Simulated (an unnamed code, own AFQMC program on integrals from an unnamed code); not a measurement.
# SiNH₅ (singlet): quantum Monte Carlo beside coupled cluster at distance N1–H4 along a hydrogen transfer = 1.012 Å, cc-pVDZ

How near does AFQMC come to the top of the ladder for SiNH₅ (singlet)?

Method: cc-pVDZ, frozen cores; program: unnamed code, Gaussian basis, and an in-house AFQMC program on its integrals; all values are calculated.

Plan: PBE (unrestricted); CCSD(T) on RHF; CCSDT(Q) on RHF; CCSD(T) on RHF; r2SCAN (unrestricted); CCSD(T) on RHF; PBE0 (unrestricted); PBE (unrestricted); B3LYP (unrestricted); wB97M-V (unrestricted); B2PLYP (unrestricted); r2SCAN (unrestricted); PBE0 (unrestricted); B3LYP (unrestricted); wB97M-V (unrestricted); B2PLYP (unrestricted); Phaseless AFQMC, CISD trial on RHF; UHF; CCSD(T) on UHF; CCSDT(Q) on UHF.

1 further run of the same task is left out (it didn't finish).

## 1. What is computed

The geometry derives from fragments relaxed apart (PBE0/def2-TZVP) and kept rigid, so it is no stationary point. A hydrogen atom is moved between rigid fragments.

7 atoms, charge 0, spin multiplicity 1.

Atoms are counted from 1 here; the program's logs count them from 0.

Bond lengths: N1–H2 1.012 Å, N1–H3 1.012 Å, N1–H4 1.012 Å, Si5–H6 1.526 Å, Si5–H7 1.526 Å. Angles: H2–N1–H3 107.1°, H2–N1–H4 107.1°, H3–N1–H4 107.1°, H6–Si5–H7 91.2°.

## 2. PBE (unrestricted)

Input file in.yaml:

```yaml
crystal:
  periodic: [false, false, false]
  atoms:
    - {symbol: N, position_ang: [-1.844452, 0.025300, -0.018825]}
    - {symbol: H, position_ang: [-2.141731, 0.993134, -0.018825]}
    - {symbol: H, position_ang: [-2.141731, -0.376999, 0.861435]}
    - {symbol: H, position_ang: [-0.831991, 0.025300, -0.018825]}
    - {symbol: Si, position_ang: [0.988548, 0.025300, -0.018825]}
    - {symbol: H, position_ang: [1.600729, -0.848984, 1.071187]}
    - {symbol: H, position_ang: [1.600729, -0.848984, -1.108837]}
basis:
  gaussian: {orbitals: cc-pVDZ}
magnetization: {spin_polarized: true, initial_magnetization: 0}
hamiltonian: {xc: {name: PBE}}
output: {orbitals: {seedname: orbitals}}
```

The run is started by

```console
dft run in.yaml --threads 1 --pin off --events-out ev --progress --plain --max-ram 5632MiB --backend cpu
```

The log of the run:

```text
Functional definition: PBE
  name "PBE"
  cite "Perdew, Burke & Ernzerhof, Phys. Rev. Lett. 77, 3865 (1996) doi:10.1103/PhysRevLett.77.3865"
  parent pbe
  parameter kappa = 0.804
  parameter beta = 0.06672455060314922
  exchange = pbe_x(kappa = kappa, mu = beta*pi^2/3)
  correlation = pbe_c(beta = beta)
726 factors; their error is unknown
mean field evaluation 1: about -9432.0127 eV, gradient 4.3e1 eV
mean field evaluation 2: about -9374.0406 eV, gradient 8.9e1 eV
mean field evaluation 4: about -9439.7202 eV, gradient 4.9e0 eV
mean field evaluation 8: about -9439.9574 eV, gradient 1.1e-1 eV
mean field evaluation 16: about -9439.9574 eV, gradient 2.5e-5 eV
mean field -9439.95741305 eV, -346.9120362968 hartree, gradient 1.8e-5 eV, S^2 0.000000; 2 other end points of the search recorded, 0 dependent functions left out
reference -9439.95744709 eV, -346.9120375474 hartree; 13, 13 occupied and 44, 44 virtual orbitals, 726 factors
Total energy: -9439.95744709 eV, -346.9120375474 hartree
```

Run time: 3.4 s. Hardware: 1 thread of AMD EPYC 7R13 (Zen 3), shared host; peak memory 0.72 GiB.

From the report: ⟨S²⟩ of the determinant 0.000 (pure singlet: 0.00).

## 3. CCSD(T) on RHF

Changes to in.yaml since step 2:

```diff
@@ -12,4 +12,3 @@
   gaussian: {orbitals: cc-pVDZ}
-magnetization: {spin_polarized: true, initial_magnetization: 0}
-hamiltonian: {xc: {name: PBE}}
-output: {orbitals: {seedname: orbitals}}
+magnetization: {spin_polarized: false}
+correlation: {method: ccsd_t, electrons: outside_noble_gas, hamiltonian_folder: ham}
```

The run is started by

```console
dft run in.yaml --threads 1 --pin off --events-out ev --progress --plain --max-ram 16896MiB --backend cuda --devices 0, --max-vram 18GiB
```

The log of the run, shortened:

```text
Functional definition: HF
  name "HF"
  cite "Fock, Z. Phys. 61, 126 (1930) doi:10.1007/BF01340294"
  parent pbe
[...]
533 factors; integrals over basis functions are off by at most 1.3e-3 eV
[...]
mean field -9420.03814102 eV, -346.1800165512 hartree, gradient 2.1e-6 eV, S^2 0.000000; 0 other end points of the search recorded, 0 dependent functions left out; unrestricted orbitals would lower it
6 core orbitals not correlated: weight in the atoms' cores, before any rotation towards them, 1.000 or more for the frozen orbitals, at most 0.000 for the correlated occupied ones
reference -9420.03814102 eV, -346.1800165512 hartree; 7, 7 occupied and 44, 44 virtual orbitals, 533 factors
second order -7.77538722 eV of doubles, -0.00000000 eV of singles
cycle   1  -8.53498915 eV  change   -7.6e-1 eV  update   7.4e-2
[...]
cycle  12  -8.90269467 eV  change    9.7e-7 eV  update   1.7e-5
perturbative correction -0.21358020 eV, -0.0078489277 hartree
Total energy: -9429.15441589 eV, -346.5150334735 hartree
```

Wall time 4.6 s (1 × NVIDIA H100 80GB HBM3 with 1 thread of AMD EPYC 7R13 (Zen 3), shared host); peak host memory 0.8 GiB.

From the report: correlation -9.1163 eV; T1 0.012; largest double amplitude 0.09.

This run also writes the integrals to the folder ham.

## 4. CCSDT(Q) on RHF

Changes to in.yaml since step 3:

```diff
@@ -13,2 +13,2 @@
 magnetization: {spin_polarized: false}
-correlation: {method: ccsd_t, electrons: outside_noble_gas, hamiltonian_folder: ham}
+correlation: {method: ccsdt_q, electrons: outside_noble_gas}
```

The command is unchanged.

The log of the run, shortened:

```text
Functional definition: HF
  name "HF"
  cite "Fock, Z. Phys. 61, 126 (1930) doi:10.1007/BF01340294"
  parent pbe
[...]
1093 factors; integrals over basis functions are off by at most 2.4e-7 eV
[...]
mean field -9420.03818587 eV, -346.1800181994 hartree, gradient 2.2e-6 eV, S^2 0.000000; 0 other end points of the search recorded, 0 dependent functions left out; unrestricted orbitals would lower it
6 core orbitals not correlated: weight in the atoms' cores, before any rotation towards them, 1.000 or more for the frozen orbitals, at most 0.000 for the correlated occupied ones
reference -9420.03818587 eV, -346.1800181994 hartree; 7, 7 occupied and 44, 44 virtual orbitals, 1093 factors
second order -7.77543485 eV of doubles, -0.00000000 eV of singles
cycle   1  -8.53498241 eV  change   -7.6e-1 eV  update   8.3e-2
[...]
cycle  17  -9.14330245 eV  change    3.0e-7 eV  update   1.7e-6
perturbative correction -0.01581247 eV, -0.0005810974 hartree
Total energy: -9429.19730078 eV, -346.5166094641 hartree
```

Run time: 2.7 s. Hardware: 1 × NVIDIA H100 80GB HBM3 with 1 thread of AMD EPYC 7R13 (Zen 3), shared host; peak host memory 0.82 GiB.

From the report: correlation -9.1591 eV; T1 0.013; largest double amplitude 0.11.

## 5. CCSD(T) on RHF

Changes to in.yaml since step 4:

```diff
@@ -11,4 +11,4 @@
 basis:
-  gaussian: {orbitals: cc-pVDZ}
+  gaussian: {orbitals: def2-TZVPP}
 magnetization: {spin_polarized: false}
-correlation: {method: ccsdt_q, electrons: outside_noble_gas}
+correlation: {method: ccsd_t, electrons: outside_noble_gas}
```

The command is unchanged.

The log of the run, shortened:

```text
Functional definition: HF
  name "HF"
  cite "Fock, Z. Phys. 61, 126 (1930) doi:10.1007/BF01340294"
  parent pbe
[...]
813 factors; integrals over basis functions are off by at most 1.4e-3 eV
[...]
mean field -9420.91221508 eV, -346.2121381805 hartree, gradient 4.7e-6 eV, S^2 0.000000; 1 other end points of the search recorded, 0 dependent functions left out; unrestricted orbitals would lower it
6 core orbitals not correlated: weight in the atoms' cores, before any rotation towards them, 1.000 or more for the frozen orbitals, at most 0.000 for the correlated occupied ones
reference -9420.91221508 eV, -346.2121381805 hartree; 7, 7 occupied and 130, 130 virtual orbitals, 813 factors
second order -9.72577740 eV of doubles, -0.00000000 eV of singles
cycle   1  -10.33303546 eV  change   -6.1e-1 eV  update   7.6e-2
[...]
cycle  12  -10.71563332 eV  change   -5.1e-6 eV  update   1.6e-5
perturbative correction -0.37382856 eV, -0.0137379462 hartree
Total energy: -9432.00167696 eV, -346.6196683878 hartree
```

Wall time 1.6 s (1 × NVIDIA H100 80GB HBM3 with 1 thread of AMD EPYC 7R13 (Zen 3), shared host); peak host memory 0.84 GiB.

From the report: correlation -11.0895 eV; T1 0.013; largest double amplitude 0.08.

## 6. r2SCAN (unrestricted)

Changes to in.yaml since step 5:

```diff
@@ -11,4 +11,4 @@
 basis:
-  gaussian: {orbitals: def2-TZVPP}
-magnetization: {spin_polarized: false}
-correlation: {method: ccsd_t, electrons: outside_noble_gas}
+  gaussian: {orbitals: cc-pVDZ}
+magnetization: {spin_polarized: true, initial_magnetization: 0}
+hamiltonian: {xc: {name: r2SCAN}}
```

The run is started by

```console
dft run in.yaml --threads 1 --pin off --events-out ev --progress --plain --max-ram 5632MiB --backend cpu
```

The log of the run:

```text
Functional definition: r2SCAN
  name "r2SCAN"
  cite "Furness, Kaplan, Ning, Perdew & Sun, J. Phys. Chem. Lett. 11, 8208 (2020) doi:10.1021/acs.jpclett.0c02405"
  cite "Furness, Kaplan, Ning, Perdew & Sun, J. Phys. Chem. Lett. 11, 9248 (2020) doi:10.1021/acs.jpclett.0c03077"
  parent r2scan
  parameter k0 = 0.174
  parameter k1 = 0.065
  parameter a1 = 4.9479
  exchange = r2scan_x(k0 = k0, k1 = k1, a1 = a1)
  correlation = r2scan_c
726 factors; their error is unknown
mean field evaluation 1: about -9437.7543 eV, gradient 3.9e1 eV
mean field evaluation 2: about -9388.9936 eV, gradient 8.0e1 eV
mean field evaluation 4: about -9444.2748 eV, gradient 3.4e0 eV
mean field evaluation 8: about -9444.3468 eV, gradient 1.0e-1 eV
mean field evaluation 16: about -9444.3420 eV, gradient 3.0e-1 eV
mean field evaluation 32: about -9442.6811 eV, gradient 5.6e0 eV
mean field -9444.34776362 eV, -347.0733787042 hartree, gradient 8.1e-6 eV, S^2 0.053213; 4 other end points of the search recorded, 0 dependent functions left out
reference -9444.34777385 eV, -347.0733790801 hartree; 13, 13 occupied and 44, 44 virtual orbitals, 726 factors
Total energy: -9444.34777385 eV, -347.0733790801 hartree
```

It took 7.5 s on 1 thread of AMD EPYC 7R13 (Zen 3), shared host; peak memory 0.72 GiB.

From the report: ⟨S²⟩ of the determinant 0.053 (pure singlet: 0.00).

## 7. CCSD(T) on RHF

Changes to in.yaml since step 6:

```diff
@@ -11,4 +11,4 @@
 basis:
-  gaussian: {orbitals: cc-pVDZ}
-magnetization: {spin_polarized: true, initial_magnetization: 0}
-hamiltonian: {xc: {name: r2SCAN}}
+  gaussian: {orbitals: "def2-QZVPP.json"}
+magnetization: {spin_polarized: false}
+correlation: {method: ccsd_t, electrons: outside_noble_gas}
```

The run is started by

```console
dft run in.yaml --threads 1 --pin off --events-out ev --progress --plain --max-ram 16896MiB --backend cuda --devices 0, --max-vram 18GiB
```

The log of the run, shortened:

```text
Functional definition: HF
  name "HF"
  cite "Fock, Z. Phys. 61, 126 (1930) doi:10.1007/BF01340294"
  parent pbe
[...]
1624 factors; integrals over basis functions are off by at most 8.8e-4 eV
[...]
mean field -9421.23212276 eV, -346.2238945709 hartree, gradient 2.6e-6 eV, S^2 0.000000; 0 other end points of the search recorded, 0 dependent functions left out; unrestricted orbitals would lower it
6 core orbitals not correlated: weight in the atoms' cores, before any rotation towards them, 1.000 or more for the frozen orbitals, at most 0.000 for the correlated occupied ones
reference -9421.23212276 eV, -346.2238945709 hartree; 7, 7 occupied and 264, 264 virtual orbitals, 1624 factors
second order -10.39566294 eV of doubles, -0.00000000 eV of singles
cycle   1  -10.85283700 eV  change   -4.6e-1 eV  update   7.7e-2
[...]
cycle  13  -11.24314178 eV  change   -6.2e-6 eV  update   8.4e-6
perturbative correction -0.42121473 eV, -0.0154793559 hartree
Total energy: -9432.89647927 eV, -346.6525517664 hartree
```

Run time: 3.4 s. Hardware: 1 × NVIDIA H100 80GB HBM3 with 1 thread of AMD EPYC 7R13 (Zen 3), shared host; peak host memory 0.84 GiB.

From the report: correlation -11.6644 eV; T1 0.014; largest double amplitude 0.07.

## 8. PBE0 (unrestricted)

Changes to in.yaml since step 7:

```diff
@@ -11,4 +11,5 @@
 basis:
-  gaussian: {orbitals: "def2-QZVPP.json"}
-magnetization: {spin_polarized: false}
-correlation: {method: ccsd_t, electrons: outside_noble_gas}
+  gaussian: {orbitals: cc-pVDZ}
+magnetization: {spin_polarized: true, initial_magnetization: 0}
+hamiltonian: {xc: {name: PBE0}}
+output: {orbitals: {seedname: orbitals}}
```

The run is started by

```console
dft run in.yaml --threads 1 --pin off --events-out ev --progress --plain --max-ram 5632MiB --backend cpu
```

The log of the run:

```text
Functional definition: PBE0
  name "PBE0"
  cite "Adamo & Barone, J. Chem. Phys. 110, 6158 (1999) doi:10.1063/1.478522"
  cite "Perdew, Burke & Ernzerhof, Phys. Rev. Lett. 77, 3865 (1996) doi:10.1103/PhysRevLett.77.3865"
  parent pbe
  parameter a = 0.25
  parameter kappa = 0.804
  parameter beta = 0.06672455060314922
  exchange = (1 - a)*pbe_x(kappa = kappa, mu = beta*pi^2/3) + a*exact_x
  correlation = pbe_c(beta = beta)
533 factors; integrals over basis functions are off by at most 1.3e-3 eV
mean field evaluation 1: about -9435.5821 eV, gradient 3.5e1 eV
mean field evaluation 2: about -9397.2023 eV, gradient 7.3e1 eV
mean field evaluation 4: about -9440.7423 eV, gradient 2.6e0 eV
mean field evaluation 8: about -9440.9018 eV, gradient 3.7e-1 eV
mean field evaluation 16: about -9440.9029 eV, gradient 1.5e-4 eV
mean field -9440.90288586 eV, -346.9467817816 hartree, gradient 9.9e-6 eV, S^2 0.000000; 1 other end points of the search recorded, 0 dependent functions left out
reference -9440.90291108 eV, -346.9467827083 hartree; 13, 13 occupied and 44, 44 virtual orbitals, 533 factors
Total energy: -9440.90291108 eV, -346.9467827083 hartree
```

Run time: 2.1 s. Hardware: 1 thread of AMD EPYC 7R13 (Zen 3), shared host; peak memory 0.72 GiB.

From the report: ⟨S²⟩ of the determinant 0.000 (pure singlet: 0.00).

## 9. PBE (unrestricted)

Changes to in.yaml since step 8:

```diff
@@ -11,5 +11,5 @@
 basis:
-  gaussian: {orbitals: cc-pVDZ}
+  gaussian: {orbitals: def2-TZVP}
 magnetization: {spin_polarized: true, initial_magnetization: 0}
-hamiltonian: {xc: {name: PBE0}}
+hamiltonian: {xc: {name: PBE}}
 output: {orbitals: {seedname: orbitals}}
```

Launched as before.

The log of the run:

```text
Functional definition: PBE
  name "PBE"
  cite "Perdew, Burke & Ernzerhof, Phys. Rev. Lett. 77, 3865 (1996) doi:10.1103/PhysRevLett.77.3865"
  parent pbe
  parameter kappa = 0.804
  parameter beta = 0.06672455060314922
  exchange = pbe_x(kappa = kappa, mu = beta*pi^2/3)
  correlation = pbe_c(beta = beta)
627 factors; their error is unknown
mean field evaluation 1: about -9430.5803 eV, gradient 5.1e1 eV
mean field evaluation 2: about -9364.5174 eV, gradient 9.8e1 eV
mean field evaluation 4: about -9440.6408 eV, gradient 7.3e0 eV
mean field evaluation 8: about -9441.0350 eV, gradient 1.6e-1 eV
mean field evaluation 16: about -9441.0217 eV, gradient 6.0e-4 eV
mean field -9441.02166802 eV, -346.9511469455 hartree, gradient 2.0e-5 eV, S^2 0.000000; 2 other end points of the search recorded, 0 dependent functions left out
reference -9441.02170405 eV, -346.9511482693 hartree; 13, 13 occupied and 85, 85 virtual orbitals, 627 factors
Total energy: -9441.02170405 eV, -346.9511482693 hartree
```

It took 2.3 s on 1 thread of AMD EPYC 7R13 (Zen 3), shared host; peak memory 0.72 GiB.

From the report: ⟨S²⟩ of the determinant 0.000 (pure singlet: 0.00).

## 10. B3LYP (unrestricted)

Changes to in.yaml since step 9:

```diff
@@ -11,5 +11,4 @@
 basis:
-  gaussian: {orbitals: def2-TZVP}
+  gaussian: {orbitals: cc-pVDZ}
 magnetization: {spin_polarized: true, initial_magnetization: 0}
-hamiltonian: {xc: {name: PBE}}
-output: {orbitals: {seedname: orbitals}}
+hamiltonian: {xc: {name: B3LYP}}
```

Launched as before.

The log of the run, shortened:

```text
Functional definition: B3LYP
  name "B3LYP"
  cite "Stephens, Devlin, Chabalowski & Frisch, J. Phys. Chem. 98, 11623 (1994) doi:10.1021/j100096a001"
  cite "Becke, Phys. Rev. A 38, 3098 (1988) doi:10.1103/PhysRevA.38.3098"
  cite "Lee, Yang & Parr, Phys. Rev. B 37, 785 (1988) doi:10.1103/PhysRevB.37.785"
  cite "Vosko, Wilk & Nusair, Can. J. Phys. 58, 1200 (1980) doi:10.1139/p80-159"
[...]
533 factors; integrals over basis functions are off by at most 1.3e-3 eV
[...]
mean field -9446.85183794 eV, -347.1654017381 hartree, gradient 3.7e-6 eV, S^2 0.000000; 1 other end points of the search recorded, 0 dependent functions left out
reference -9446.85207272 eV, -347.1654103661 hartree; 13, 13 occupied and 44, 44 virtual orbitals, 533 factors
Total energy: -9446.85207272 eV, -347.1654103661 hartree
```

Wall time 1.6 s (1 thread of AMD EPYC 7R13 (Zen 3), shared host); peak memory 0.72 GiB.

From the report: ⟨S²⟩ of the determinant 0.000 (pure singlet: 0.00).

## 11. wB97M-V (unrestricted)

Changes to in.yaml since step 10:

```diff
@@ -13,2 +13,3 @@
 magnetization: {spin_polarized: true, initial_magnetization: 0}
-hamiltonian: {xc: {name: B3LYP}}
+hamiltonian: {xc: {name: wB97M-V}}
+output: {orbitals: {seedname: orbitals}}
```

Launched as before.

The log of the run, shortened:

```text
Functional definition: wB97M-V
  name "wB97M-V"
  cite "Mardirossian & Head-Gordon, J. Chem. Phys. 144, 214110 (2016) doi:10.1063/1.4952647"
  cite "Becke, J. Chem. Phys. 107, 8554 (1997) doi:10.1063/1.475007"
  cite "Vydrov & Van Voorhis, J. Chem. Phys. 133, 244103 (2010) doi:10.1063/1.3521275"
  # Of w^i u^j: cxij and so on, Table III.
[...]
  gx(w, u) = 1 - cx + cx01*u + cx10*w
  gss(w, u) = css00 + css04*u^4 + css10*w + css20*w^2 + css43*w^4*u^3
  gos(w, u) = cos00 + cos10*w + (cos20 + cos21*u)*w^2 + (cos60 + cos61*u)*w^6
[...]
      + integral(e_c_pw_mod_opposite_spin*gos(b97_w_opposite, b97_u_opposite)) + vv10(b, c)
533 factors; integrals over basis functions are off by at most 1.3e-3 eV
193 factors; integrals over basis functions are off by at most 1.1e-5 eV
[...]
mean field -9444.45316209 eV, -347.0772520264 hartree, gradient 4.6e-5 eV, S^2 0.000000; 1 other end points of the search recorded, 0 dependent functions left out
reference -9444.45319922 eV, -347.0772533912 hartree; 13, 13 occupied and 44, 44 virtual orbitals, 533 factors
Total energy: -9444.45319922 eV, -347.0772533912 hartree
```

It took 6 s on 1 thread of AMD EPYC 7R13 (Zen 3), shared host; peak memory 0.72 GiB.

From the report: ⟨S²⟩ of the determinant 0.000 (pure singlet: 0.00).

## 12. B2PLYP (unrestricted)

Changes to in.yaml since step 11:

```diff
@@ -13,3 +13,3 @@
 magnetization: {spin_polarized: true, initial_magnetization: 0}
-hamiltonian: {xc: {name: wB97M-V}}
-output: {orbitals: {seedname: orbitals}}
+hamiltonian: {xc: {name: B2PLYP}}
+correlation: {electrons: outside_noble_gas}
```

Same command.

The log of the run, shortened:

```text
Functional definition: B2PLYP
  name "B2PLYP"
  cite "Grimme, J. Chem. Phys. 124, 034108 (2006) doi:10.1063/1.2148954"
  cite "Becke, Phys. Rev. A 38, 3098 (1988) doi:10.1103/PhysRevA.38.3098"
  cite "Lee, Yang & Parr, Phys. Rev. B 37, 785 (1988) doi:10.1103/PhysRevB.37.785"
[...]
533 factors; integrals over basis functions are off by at most 1.3e-3 eV
[...]
mean field -9438.30237281 eV, -346.8512146898 hartree, gradient 9.1e-6 eV, S^2 0.000000; 2 other end points of the search recorded, 0 dependent functions left out
6 core orbitals not correlated: weight in the atoms' cores, before any rotation towards them, 1.000 or more for the frozen orbitals, at most 0.000 for the correlated occupied ones
reference -9438.30252128 eV, -346.8512201460 hartree; 7, 7 occupied and 44, 44 virtual orbitals, 533 factors
second order -9.56874363 eV of doubles, -0.00000000 eV of singles
Total energy: -9440.88608206 eV, -346.9461642534 hartree
```

It took 3 s on 1 thread of AMD EPYC 7R13 (Zen 3), shared host; peak memory 0.72 GiB.

From the report: ⟨S²⟩ of the determinant 0.000 (pure singlet: 0.00).

## 13. r2SCAN (unrestricted)

Changes to in.yaml since step 12:

```diff
@@ -11,5 +11,4 @@
 basis:
-  gaussian: {orbitals: cc-pVDZ}
+  gaussian: {orbitals: def2-TZVP}
 magnetization: {spin_polarized: true, initial_magnetization: 0}
-hamiltonian: {xc: {name: B2PLYP}}
-correlation: {electrons: outside_noble_gas}
+hamiltonian: {xc: {name: r2SCAN}}
```

The command is unchanged.

The log of the run:

```text
Functional definition: r2SCAN
  name "r2SCAN"
  cite "Furness, Kaplan, Ning, Perdew & Sun, J. Phys. Chem. Lett. 11, 8208 (2020) doi:10.1021/acs.jpclett.0c02405"
  cite "Furness, Kaplan, Ning, Perdew & Sun, J. Phys. Chem. Lett. 11, 9248 (2020) doi:10.1021/acs.jpclett.0c03077"
  parent r2scan
  parameter k0 = 0.174
  parameter k1 = 0.065
  parameter a1 = 4.9479
  exchange = r2scan_x(k0 = k0, k1 = k1, a1 = a1)
  correlation = r2scan_c
627 factors; their error is unknown
mean field evaluation 1: about -9436.5669 eV, gradient 4.6e1 eV
mean field evaluation 2: about -9382.4495 eV, gradient 8.8e1 eV
mean field evaluation 4: about -9445.1763 eV, gradient 4.7e0 eV
mean field evaluation 8: about -9445.2850 eV, gradient 2.1e-1 eV
mean field evaluation 16: about -9445.2851 eV, gradient 5.7e-5 eV
mean field evaluation 32: about -9445.2870 eV, gradient 1.5e-5 eV
mean field -9445.28700959 eV, -347.1078953568 hartree, gradient 1.5e-6 eV, S^2 0.077507; 3 other end points of the search recorded, 0 dependent functions left out
reference -9445.28702269 eV, -347.1078958383 hartree; 13, 13 occupied and 85, 85 virtual orbitals, 627 factors
Total energy: -9445.28702269 eV, -347.1078958383 hartree
```

It took 11 s on 1 thread of AMD EPYC 7R13 (Zen 3), shared host; peak memory 0.72 GiB.

From the report: ⟨S²⟩ of the determinant 0.078 (pure singlet: 0.00).

(Part 1 of 2 ends here.)
